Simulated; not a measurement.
With plane-wave PAW PBE, KTaO3 in the cubic perovskite structure (Pm-3m) relaxes to a = 4.024 Å. K has 12 nearest neighbours from 2.85 Å (cuboctahedral); Ta has 6 nearest neighbours from 2.01 Å (octahedral). Its formation energy from the elements is -2642 meV/atom, with no fitted shifts.

The Kohn–Sham gap is 2.16 eV (indirect). The valence maximum lies at R and the conduction minimum at Γ. HSE06 on the same cell gives 3.49 eV. Gap from PBE with spin–orbit coupling: 2.02 eV.

An equation-of-state fit gives a bulk modulus of 188 GPa. The relaxed-ion elastic constants in GPa are C11 = 415, C12 = 75.1, C44 = 98.5. The elastic constants imply a Debye temperature near 594 K. Perturbation theory gives ε∞ = 5.41. Born charges are K +1.15, O -3.30, Ta +8.74 e. The phonon dispersion is unstable, down to 88i cm⁻¹. Without the LO–TO term the highest mode at Γ lies at 503 cm⁻¹. Bader charges are K +0.82, O -1.24, Ta +2.91 e.

Measured, for comparison: gap (eV) 3.64 [indirect; temperature not stated; as given in Burak Himmetoglu, Anderson Janotti, Journal of Physics Condensed Matter (2016), arXiv:1601.06205] against 2.16 (2.02 with spin–orbit coupling); HSE06 3.49; B₀ (GPa) 220 [temperature not stated; as given in S. Tinte, M. G. Stachiotti, C. O. Rodriguez et al., Physical review. B, Condensed matter (1998), arXiv:cond-mat/9809379] against 188; ε∞ 4.59 [room temperature; 300 K; as given in Yoshimasa Fujii, Tunetaro Sakudo, Journal of the Physical Society of Japan (1976), doi:10.1143/jpsj.41.888] against 5.41. The calculation is for a static lattice.

Symmetry was held in the PBE relaxation. No spin polarisation was allowed. The references are the lowest solids computed at this level, not always the standard phases (solids in place of the gases). Scalar-relativistic: spin–orbit coupling is off unless named, which matters more the heavier the elements.

Potentials: the later of the program's two PAW sets.
